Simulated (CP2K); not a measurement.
# BLYP-D3(BJ)/DZVP-MOLOPT-SR-GTH (core potential) run of ClF (chlorine monofluoride)

Aim: the vertical singlet–triplet gap of ClF (chlorine monofluoride) at BLYP-D3(BJ)/DZVP-MOLOPT-SR-GTH (core potential), from 2 runs. 

The results are computed with CP2K 2026.2.

6 further runs of the same task are left out: 3 that didn't finish, 3 set aside as unsound or not needed.

**What was measured.**

NIST CCCBDB quotes, for the gas: dipole moment 0.88 D.

The runs below are set against these values where they give the same quantity.

**1. The structure to begin with**

ClF has 2 atoms, charge 0, and is taken as a singlet. As SMILES, `FCl`. The coordinates come from a PBE0-D4/def2-TZVP relaxation.

Bond lengths: F1–Cl2 1.620 Å.

**2. A single-point energy at BLYP-D3(BJ)/DZVP-MOLOPT-SR-GTH (core potential)**

gas.inp

```
&force_eval
   method QUICKSTEP
   &dft
      basis_set_file_name BASIS_MOLOPT
      potential_file_name GTH_POTENTIALS
      ! Quickstep
      &qs
         method GPW
         eps_default 1.0E-10
      &end qs
      ! real-space grids
      &mgrid
         cutoff 400
         rel_cutoff 50
         ngrids 4
      &end mgrid
      ! no periodic images
      &poisson
         periodic NONE
         poisson_solver MULTIPOLE
      &end poisson
      &scf
         scf_guess ATOMIC
         eps_scf 1.0E-06
         max_scf 100
         added_mos 10
         &diagonalization
            algorithm STANDARD
         &end diagonalization
         &mixing
            method DIRECT_P_MIXING
            alpha 0.4
         &end mixing
      &end scf
      ! exchange and correlation
      &xc
         &xc_functional BLYP
         &end xc_functional
         &vdw_potential
            potential_type PAIR_POTENTIAL
            &pair_potential
               type DFTD3(BJ)
               parameter_file_name dftd3.dat
               reference_functional BLYP
               r_cutoff 15
            &end pair_potential
         &end vdw_potential
      &end xc
      &print
         &moments
            periodic F
            reference COM
            max_moment 1
         &end moments
         &mo ON
            energies T
            occupation_numbers T
            ndigits 6
            &each
               qs_scf 0
            &end each
            add_last NUMERIC
         &end mo
         &hirshfeld OFF
         &end hirshfeld
      &end print
   &end dft
   ! atoms, cell and kinds
   &subsys
      ! box in angstrom
      &cell
         abc 7 7 8.6
         periodic NONE
      &end cell
      &coord
         F      3.500000     3.500000     3.490165
         Cl     3.500000     3.500000     5.109835
      &end coord
      &kind F
         basis_set DZVP-MOLOPT-SR-GTH-q7
         potential GTH-BLYP-q7
      &end kind
      &kind Cl
         basis_set DZVP-MOLOPT-SR-GTH-q7
         potential GTH-BLYP-q7
      &end kind
   &end subsys
&end force_eval
&global
   project gas
   run_type ENERGY
   print_level MEDIUM
&end global
```

On the command line:

```console
$ OMP_NUM_THREADS=1 cp2k.psmp -i gas.inp > gas.out 2>&1
```

The log of the run:

```text
CP2K| version string:                                       CP2K version 2026.2
 CP2K| Input file name                                                   gas.inp

 GLOBAL| Basis set file name                                        BASIS_MOLOPT
 GLOBAL| Potential file name                                      GTH_POTENTIALS
 GLOBAL| Coordinate file name                                      __STD_INPUT__
 GLOBAL| Method name                                                        CP2K
 GLOBAL| Project name                                                        gas
 GLOBAL| Run type                                                         ENERGY
 GLOBAL| FFT library                                                       FFTW3
 GLOBAL| Diagonalization library                                       ScaLAPACK
 GLOBAL| Global print level                                               MEDIUM
 GLOBAL| Total number of message passing processes                             1
 GLOBAL| Number of threads for this process                                    1
 GLOBAL| CPU model name                                                  UNKNOWN

 CELL| Volume [angstrom^3]:                                           421.400000
 CELL| Vector a [angstrom]:       7.000     0.000     0.000   |a| =     7.000000
 CELL| Vector b [angstrom]:       0.000     7.000     0.000   |b| =     7.000000
 CELL| Vector c [angstrom]:       0.000     0.000     8.600   |c| =     8.600000
 CELL| Angle (b,c), alpha [degree]:                                    90.000000
 CELL| Angle (a,c), beta  [degree]:                                    90.000000
 CELL| Angle (a,b), gamma [degree]:                                    90.000000
 CELL| Numerically orthorhombic:                                             YES
 CELL| Periodicity                                                          NONE

 GENERATE|  Preliminary Number of Bonds generated:                             0
 GENERATE|  Achieved consistency in connectivity generation.

 PW_GRID| Information for grid number                                          1
 PW_GRID| Cutoff [a.u.]                                                     43.0
 PW_GRID| spherical cutoff:                                                   NO
 PW_GRID|   Bounds   1              0      49                Points:          50
 PW_GRID|   Bounds   2              0      49                Points:          50
 PW_GRID|   Bounds   3              0      49                Points:          50
 PW_GRID| Volume element (a.u.^3)  0.2275E-01     Volume (a.u.^3)      2843.7482
 PW_GRID| Grid span                                                    HALFSPACE

 DFT| Spin restricted Kohn-Sham (RKS) calculation                            RKS
 DFT| Multiplicity                                                             1
 DFT| Number of spin states                                                    1
 DFT| Charge                                                                   0
 DFT| Self-interaction correction (SIC)                                       NO
 DFT| Cutoffs: density                                              1.000000E-10
 DFT|          gradient                                             1.000000E-10
 DFT|          tau                                                  1.000000E-10
 DFT|          cutoff_smoothing_range                               0.000000E+00
 DFT| XC density smoothing                                                  NONE
 DFT| XC derivatives                                                          PW

 FUNCTIONAL| BECKE88:
 FUNCTIONAL| LYP:

 vdW POTENTIAL|                                                   Pair Potential
 vdW POTENTIAL|          DFT-D3 (Version 3.1)
 vdW POTENTIAL|          Potential Form: S. Grimme et al, JCP 132: 154104 (2010)
 vdW POTENTIAL|          BJ Damping: S. Grimme et al, JCC 32: 1456 (2011)
 vdW POTENTIAL|          Cutoff Radius [Bohr]:                             28.35
 vdW POTENTIAL|          s6 Scaling Factor:                               1.0000
 vdW POTENTIAL|          a1 Damping Factor:                               0.4298
 vdW POTENTIAL|          s8 Scaling Factor:                               2.6996
 vdW POTENTIAL|          a2 Damping Factor:                               4.2359
 vdW POTENTIAL|          Cutoff for CN calculation:                   0.1000E-05

 QS| Method:                                                                 GPW
 QS| Density plane wave grid type                        NON-SPHERICAL FULLSPACE
 QS| Number of grid levels:                                                    4
 QS| Density cutoff [a.u.]:                                                200.0
 QS| Multi grid cutoff [a.u.]: 1) grid level                               200.0
 QS|                           2) grid level                                66.7
 QS|                           3) grid level                                22.2
 QS|                           4) grid level                                 7.4
 QS| Grid level progression factor:                                          3.0
 QS| Relative density cutoff [a.u.]:                                        25.0
 QS| Interaction thresholds: eps_pgf_orb:                                1.0E-05
 QS|                         eps_filter_matrix:                          0.0E+00
 QS|                         eps_core_charge:                            1.0E-12
 QS|                         eps_rho_gspace:                             1.0E-10
 QS|                         eps_rho_rspace:                             1.0E-10
 QS|                         eps_gvg_rspace:                             1.0E-05
[... 113 lines left out ...]
 Number of orbital functions:                                                 26
 Number of independent orbital functions:                                     26

 SCF WAVEFUNCTION OPTIMIZATION

  Step     Update method      Time    Convergence         Total energy    Change
  ------------------------------------------------------------------------------
  Decoupling Energy:                                               0.0000151028
     1 P_Mix/Diag. 0.40E+00    0.3     1.13905890       -39.2000408469 -3.92E+01
  Decoupling Energy:                                               0.0000845810
     2 P_Mix/Diag. 0.40E+00    0.3     0.51856490       -39.1636377879  3.64E-02
  Decoupling Energy:                                               0.0000577805
     3 P_Mix/Diag. 0.40E+00    0.3     0.37530858       -39.1402166191  2.34E-02
  Decoupling Energy:                                               0.0000779246
     4 P_Mix/Diag. 0.40E+00    0.3     0.18533075       -39.1256666061  1.46E-02
  Decoupling Energy:                                               0.0000729585
     5 P_Mix/Diag. 0.40E+00    0.3     0.12860774       -39.1167679229  8.90E-03
  Decoupling Energy:                                               0.0000771690
     6 P_Mix/Diag. 0.40E+00    0.3     0.06952430       -39.1113726072  5.40E-03
  Decoupling Energy:                                               0.0000762389
     7 DIIS/Diag.  0.22E-02    0.3     0.04406289       -39.1081170571  3.26E-03
  Decoupling Energy:                                               0.0000770066
     8 DIIS/Diag.  0.95E-04    0.3     0.00008189       -39.1032120784  4.90E-03
  Decoupling Energy:                                               0.0000770843
     9 DIIS/Diag.  0.80E-04    0.3     0.00004074       -39.1032120782  1.64E-10
  Decoupling Energy:                                               0.0000770372
    10 DIIS/Diag.  0.11E-04    0.3     0.00000783       -39.1032120823 -4.06E-09
  Decoupling Energy:                                               0.0000770471
    11 DIIS/Diag.  0.11E-04    0.3     0.00000481       -39.1032120823 -2.13E-13
  Decoupling Energy:                                               0.0000770423
    12 DIIS/Diag.  0.65E-06    0.3     0.00000022       -39.1032120823 -3.38E-11

  *** SCF run converged in    12 steps ***

  Electronic density on regular grids:        -13.9999999496        0.0000000504
  Core density on regular grids:               13.9999999993       -0.0000000007
  Total charge density on r-space grids:        0.0000000498
  Total charge density g-space grids:           0.0000000498

  Overlap energy of the core charge distribution:               0.00000000057889
  Self energy of the core charge distribution:                -98.35385266132099
  Core Hamiltonian energy:                                     25.83107767202140
  Hartree energy:                                              40.90608403214629
  Exchange-correlation energy:                                 -7.48563027859523
  Dispersion energy:                                           -0.00089084712066

  Total energy:                                               -39.10321208229030

 MO| EIGENVALUES AND OCCUPATION NUMBERS
 MO|
 MO|  Index      Eigenvalue [a.u.]        Eigenvalue [eV]             Occupation
 MO|      1              -1.143443             -31.114680               2.000000
 MO|      2              -0.757810             -20.621067               2.000000
 MO|      3              -0.488466             -13.291837               2.000000
[... 13 lines of this table left out ...]
 MO|     17               0.603016              16.408906               0.000000
 MO| Sum:                                                              14.000000
 MO| E(Fermi):           -0.276187 a.u.         -7.515424 eV
 MO| Band gap:            0.127525 a.u.          3.470143 eV

 !-----------------------------------------------------------------------------!
                     Mulliken Population Analysis

 #  Atom  Element  Kind  Atomic population                           Net charge
       1     F        1          7.174919                             -0.174919
       2     Cl       2          6.825081                              0.174919
 # Total charge                             14.000000                 -0.000000

 !-----------------------------------------------------------------------------!

 ELECTRIC/MAGNETIC MOMENTS
  Reference Point [Bohr]              6.61404147      6.61404147      8.58828174
  Charges
    Electronic=    -14.00000000    Core=    14.00000000    Total=    -0.00000000
  Dipoles are based on the traditional operator.
  Dipole moment [Debye]
    X= -0.3452729E-10 Y= -0.3452362E-10 Z=  0.9285153E+00  Total=      0.9285153

 ENERGY| Total FORCE_EVAL ( QS ) energy [hartree]            -39.103212082290298

 MEMORY| Estimated peak process memory [MiB]                                 469

 -------------------------------------------------------------------------------
 ----                             MULTIGRID INFO                            ----
 -------------------------------------------------------------------------------
 count for grid        1:           4574          cutoff [a.u.]          200.00
 count for grid        2:           2478          cutoff [a.u.]           66.67
 count for grid        3:           1249          cutoff [a.u.]           22.22
 count for grid        4:             40          cutoff [a.u.]            7.41
 total gridlevel count  :           8341

 -------------------------------------------------------------------------------
 -                                                                             -
 -                                T I M I N G                                  -
 -                                                                             -
 -------------------------------------------------------------------------------
 SUBROUTINE                       CALLS  ASD         SELF TIME        TOTAL TIME
                                MAXIMUM       AVERAGE  MAXIMUM  AVERAGE  MAXIMUM
 CP2K                                 1  1.0    0.054    0.054    4.485    4.485
 qs_energies                          1  2.0    0.000    0.000    4.218    4.218
 scf_env_do_scf                       1  3.0    0.000    0.000    4.092    4.092
 scf_env_do_scf_inner_loop           12  4.0    0.001    0.001    4.092    4.092
 qs_ks_update_qs_env                 12  5.0    0.000    0.000    3.445    3.445
 rebuild_ks_matrix                   12  6.0    0.000    0.000    3.444    3.444
 qs_ks_build_kohn_sham_matrix        12  7.0    0.001    0.001    3.444    3.444
 fft_wrap_pw1pw2                    210 10.3    0.003    0.003    2.904    2.904
 fft_wrap_pw1pw2_200                135 11.7    0.027    0.027    2.807    2.807
 qs_vxc_create                       12  8.0    0.000    0.000    2.562    2.562
 xc_vxc_pw_create                    12  9.0    0.048    0.048    2.562    2.562
 fft3d_s                            211 12.2    1.795    1.795    1.804    1.804
 xc_pw_derive                        72 11.0    0.001    0.001    1.684    1.684
 xc_rho_set_and_dset_create          12 10.0    0.153    0.153    1.260    1.260
 xc_pw_divergence                    12 10.0    0.000    0.000    1.236    1.236
 -------------------------------------------------------------------------------

 -------------------------------------------------------------------------------
```

Wall time 4.8 s (1 thread of Arm Neoverse V2, shared host); peak memory 0.46 GiB.

(Continued in part 2 of 2.)
